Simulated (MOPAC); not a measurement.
# NF3 (nitrogen trifluoride) at MNDO

We compute a geometry optimisation of NF3 (nitrogen trifluoride). 

The calculation is run with MOPAC 23.2.5.

5 further runs of the same task are left out: 5 set aside as unsound or not needed.

### 1 The molecule

NF3 has 4 atoms, charge 0, and is taken as a singlet. As SMILES, `FN(F)F`. All atoms were displaced at random from a relaxed shape. The run starts from this shape.

Bond lengths: F1–N2 1.358 Å, N2–F3 1.387 Å, N2–F4 1.349 Å. Angles: F1–N2–F3 101.8°, F1–N2–F4 104.1°, F3–N2–F4 101.6°.

### 2 A geometry optimisation at MNDO

input.mop

```
MNDO GNORM=0.02 EF MULLIK CHARGE=0 DISP BONDS CYCLES=300 AUX(PRECISION=6) THREADS=1
F3N
FN(F)F
F      0.626154    -0.008281     1.067207
N      0.358098    -0.061380    -0.262767
F     -0.646591    -1.016639    -0.312067
F     -0.332363     1.071689    -0.504207
```

Command:

```sh
$ mopac input.mop
```

**Question.** What will come out? Wanted: total energy at the end; dipole moment; HOMO energy; LUMO energy; HOMO–LUMO gap; heat of formation.

Answer, from the run:

Level: MNDO.

| quantity | value |
| --- | --- |
| total energy at the end | -60.32257 Eh |
| dipole moment | 0.20 D |
| HOMO energy | -13.93 eV |
| LUMO energy | 0.71 eV |
| HOMO–LUMO gap | 14.63 eV |
| heat of formation | -34.3 kcal/mol |

**Reading.** At the final geometry: Bond lengths: F1–N2 1.315 Å, N2–F3 1.315 Å, N2–F4 1.315 Å. Angles: F1–N2–F3 106.2°, F1–N2–F4 106.2°, F3–N2–F4 106.2°. The optimisation took 20 steps and changed the energy by -0.345 eV. Experiment gives 0.23 D for the dipole moment (NIST CCCBDB), so the computed value is 0.03 D (13 %) too low. The measured heat of formation at 298 K is -31.6 kcal/mol (NIST-JANAF tables); the method is off by -2.7 kcal/mol.

**Sources of the measured values.**

NIST CCCBDB quotes, for the gas: dipole moment 0.23 D.

From NIST-JANAF tables, for the gas at 298.15 K: heat of formation -31.6 kcal/mol.

Run time: the MOPAC run behind this (4 atoms in its input) took 0.06 s on one thread of Arm Neoverse N1. The host was shared with other jobs.
